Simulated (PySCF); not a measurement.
# BH2Cl− (SMILES [BH2-]Cl): UB3LYP/STO-6G

Aim: the energy change on altering one bond length of BH2Cl− at UB3LYP/STO-6G, from 2 runs. Input form: a Python script.

The results are computed with PySCF 2.14.0.

10 further runs of the same task are left out: 1 that didn't finish, 9 set aside as unsound or not needed.

### Step 1. The structure to begin with

BH2Cl− has 4 atoms, charge -1, and is taken as a doublet. SMILES: `[BH2-]Cl`. The shape is that of a GFN2-xTB optimisation.

Bond lengths: B1–Cl2 1.923 Å, B1–H3 1.212 Å, B1–H4 1.212 Å. Angles: Cl2–B1–H3 107.8°, Cl2–B1–H4 107.8°, H3–B1–H4 115.8°.

### Step 2. The energy at UB3LYP/STO-6G

Input file input.py:

```python
from pyscf import gto, dft

system = gto.Mole()
system.atom = '''
B     -0.137459    -0.367212    -0.637348
Cl     2.627022     0.117843     1.671935
H     -1.821639    -1.422113     0.500078
H     -0.667943     1.671463    -1.534665
'''
system.unit = 'bohr'
system.spin = 1
system.basis = 'sto-6g'
system.verbose = 3
system.max_memory = 1860
system.charge = -1
system.build()

mf = dft.UKS(system)
mf.xc = 'b3lyp'
mf.grids.level = 5
mf.conv_tol = 1e-10
mf.kernel()
if not mf.converged:
    mf = mf.newton().run(mf.mo_coeff, mf.mo_occ)

etot = mf.e_tot
print(f'total energy: {etot:.8f} hartree')
```

Command:

```sh
$ OMP_NUM_THREADS=1 python input.py
```

The program printed:

```text
WARN: HOMO -0.0681850372970857 >= LUMO -0.0681850372970864

converged SCF energy = -484.507274749718  <S^2> = 0.75163865  2S+1 = 2.001638
total energy: -484.50727475 hartree
```

Run time: 3.3 s. Hardware: 1 thread of Arm Neoverse V2, shared host; peak memory 0.19 GiB.

### Step 3. The distorted shape at the same level

Input file job.py:

```python
from pyscf import gto, dft

system = gto.M(
    atom='''
B      1.209825     0.476672    -1.547247
Cl     3.974306     0.961727     0.762036
H     -1.821639    -1.422113     0.500078
H      0.679341     2.515346    -2.444565
''',
    verbose=4,
    spin=1,
    charge=-1,
    max_memory=1860,
    basis='sto-6g',
    unit='bohr',
)

mf = dft.UKS(system, xc='b3lyp')
mf.grids.level = 5
mf.conv_tol = 1e-10
mf.kernel()
if not mf.converged:
    mf = mf.newton().run(mf.mo_coeff, mf.mo_occ)

e_tot = mf.e_tot
print('Final energy', e_tot)
```

Command:

```sh
$ OMP_NUM_THREADS=1 python job.py
```

The program printed:

```text
PySCF version 2.14.0

[INPUT] num. atoms = 4
[INPUT] num. electrons = 25
[INPUT] charge = -1
[INPUT] spin (= nelec alpha-beta = 2S) = 1
[INPUT] symmetry False subgroup None
[INPUT] Mole.unit = bohr
[INPUT] Symbol           X                Y                Z      unit          X                Y                Z       unit  Magmom
[INPUT]  1 B      0.640211819201   0.252243959484  -0.818767852064 AA    1.209825000000   0.476672000000  -1.547247000000 Bohr   0.0
[INPUT]  2 Cl     2.103112164423   0.508924011526   0.403252085101 AA    3.974306000000   0.961727000000   0.762036000000 Bohr   0.0
[INPUT]  3 H     -0.963969845323  -0.752549790953   0.264629881282 AA   -1.821639000000  -1.422113000000   0.500078000000 Bohr   0.0
[INPUT]  4 H      0.359491775644   1.331063780779  -1.293608088613 AA    0.679341000000   2.515346000000  -2.444565000000 Bohr   0.0

nuclear repulsion = 33.1775041542264
number of shells = 10
number of NR pGTOs = 96
number of NR cGTOs = 16
basis = sto-6g
ecp = {}

******** <class 'pyscf.dft.uks.UKS'> ********
method = UKS
initial guess = minao
damping factor = 0
level_shift factor = 0
DIIS = <class 'pyscf.scf.diis.CDIIS'>
diis_start_cycle = 1
diis_space = 8
diis_damp = 0
SCF conv_tol = 1e-10
SCF conv_tol_grad = None
SCF max_cycles = 50
direct_scf = True
direct_scf_tol = 1e-13
number electrons alpha = 13  beta = 12
XC library pyscf.dft.libxc version 7.0.0
    S. Lehtola, C. Steigemann, M. J.T. Oliveira, and M. A.L. Marques.,  SoftwareX 7, 1–5 (2018)
XC functionals = b3lyp
    P. J. Stephens, F. J. Devlin, C. F. Chabalowski, and M. J. Frisch.,  J. Phys. Chem. 98, 11623 (1994)
radial grids:
    Treutler-Ahlrichs [JCP 102, 346 (1995); DOI:10.1063/1.469408] (M4) radial grids

becke partition: Becke, JCP 88, 2547 (1988); DOI:10.1063/1.454033
pruning grids: <function nwchem_prune>
grids dens level: 5
symmetrized grids: False
atomic radii adjust function: <function treutler_atomic_radii_adjust>
small_rho_cutoff = 0
Set gradient conv threshold to 1e-05
tot grids = 133288
init E= -484.018570237339
[... the frontier-level lines of each cycle are left out ...]


cycle= 1 E= -484.336274574727  delta_E= -0.318  |g|= 0.125  |ddm|= 1.59
cycle= 2 E= -484.300781770687  delta_E= 0.0355  |g|= 0.239  |ddm|= 0.742
cycle= 3 E= -484.361925160197  delta_E= -0.0611  |g|= 0.0237  |ddm|= 0.466
cycle= 4 E= -484.362945555891  delta_E= -0.00102  |g|= 0.00969  |ddm|= 0.099
cycle= 5 E= -484.363138161784  delta_E= -0.000193  |g|= 0.00269  |ddm|= 0.0445
cycle= 6 E= -484.363154371143  delta_E= -1.62e-05  |g|= 0.000673  |ddm|= 0.0118
cycle= 7 E= -484.363156115463  delta_E= -1.74e-06  |g|= 0.000311  |ddm|= 0.00391
cycle= 8 E= -484.363156785374  delta_E= -6.7e-07  |g|= 0.000215  |ddm|= 0.00228
cycle= 9 E= -484.363157542451  delta_E= -7.57e-07  |g|= 0.000164  |ddm|= 0.0032
cycle= 10 E= -484.363158592111  delta_E= -1.05e-06  |g|= 2.73e-05  |ddm|= 0.00899
cycle= 11 E= -484.363158615517  delta_E= -2.34e-08  |g|= 5.8e-06  |ddm|= 0.00145
cycle= 12 E= -484.363158615634  delta_E= -1.17e-10  |g|= 1.49e-06  |ddm|= 9.24e-05
cycle= 13 E= -484.363158615637  delta_E= -2.61e-12  |g|= 1.77e-07  |ddm|= 4.91e-06
Extra cycle  E= -484.363158615637  delta_E= 2.27e-13  |g|= 7.7e-08  |ddm|= 8.52e-07
converged SCF energy = -484.363158615637  <S^2> = 0.75429529  2S+1 = 2.0042907
Final energy -484.36315861563673
```

Run time: 4.5 s. Hardware: 1 thread of Arm Neoverse V2, shared host; peak memory 0.19 GiB.

### Step 4. Outcome

Level: UB3LYP/STO-6G.

| quantity | value |
| --- | --- |
| first shape: total energy | -484.50727 Eh |
| first shape: HOMO energy (highest over α and β) | 5.90 eV |
| first shape: LUMO energy (lowest over α and β) | 11.36 eV |
| first shape: ⟨S²⟩ | 0.752 |
| distorted shape: total energy | -484.36316 Eh |
| distorted shape: HOMO energy (highest over α and β) | 4.83 eV |
| distorted shape: LUMO energy (lowest over α and β) | 9.45 eV |
| distorted shape: ⟨S²⟩ | 0.754 |
| energy change with the B1–H3 bond stretched from 1.212 to 2.181 Å | 3.922 eV |

**Reading.** With the B1–H3 bond stretched from 1.212 to 2.181 Å the energy rises by 3.92 eV (90 kcal/mol). The first shape isn't relaxed at this level, so the change isn't measured from a minimum. The minimal basis adds a large error of its own. Mulliken charges (first shape) run from -0.51 on Cl2 to -0.14 on B1; they depend strongly on the basis. The HOMO (first shape) lies at positive energy, 5.90 eV; only total energies tell whether the electron is bound. The HOMO (distorted shape) lies at positive energy, 4.83 eV; only total energies tell whether the electron is bound.
